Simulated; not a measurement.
We consider hcp Re, described by r²SCAN (plane waves, PAW).

Numerical settings: plane-wave cutoff 600 eV, 30×30×14 k mesh (along the axes of the cell as run), Fermi–Dirac smearing 0.058 eV (set by the program), no spin polarisation, scalar-relativistic PAW data made under PBE.

Cell (measured lattice):

```yaml
crystal:
  lattice:
    - [2.76100, 0.00000, 0.00000]
    - [-1.38050, 2.39110, 0.00000]
    - [0.00000, 0.00000, 4.45840]
  atoms:
    - { symbol: Re, position: [0.66667, 0.33333, 0.75000] }
    - { symbol: Re, position: [0.33333, 0.66667, 0.25000] }
```

**Question.** Predict the elastic constant C33, elastic constant C13, elastic constant C66, elastic constant C11, elastic constant C12 and elastic constant C44.

**Answer.** 
elastic constant C33: 702 GPa
elastic constant C13: 230 GPa
elastic constant C66: 174 GPa
elastic constant C11: 637 GPa
elastic constant C12: 289 GPa
elastic constant C44: 163 GPa

Measured, for comparison: elastic constant C33 683 GPa, elastic constant C13 206 GPa, elastic constant C11 616 GPa, elastic constant C12 273 GPa, elastic constant C44 161 GPa (temperature not stated, not corrected to a static lattice; as tabulated in Mehl and Papaconstantopoulos (1996), arXiv:mtrl-th/9602003). Computed (rounded) less measured: elastic constant C33 +3 %, elastic constant C13 +12 %, elastic constant C11 +3 %, elastic constant C12 +6 %, elastic constant C44 +1 %. The calculation holds the lattice at its measured size but leaves out thermal motion.

Note: the cell isn't this level's own, so it is under some stress, which shifts stiffness and frequencies.

Elastic constants are with the ions relaxed.

Spin–orbit coupling is not included.

It cost around 90 core-minutes (rough) of CPU time.
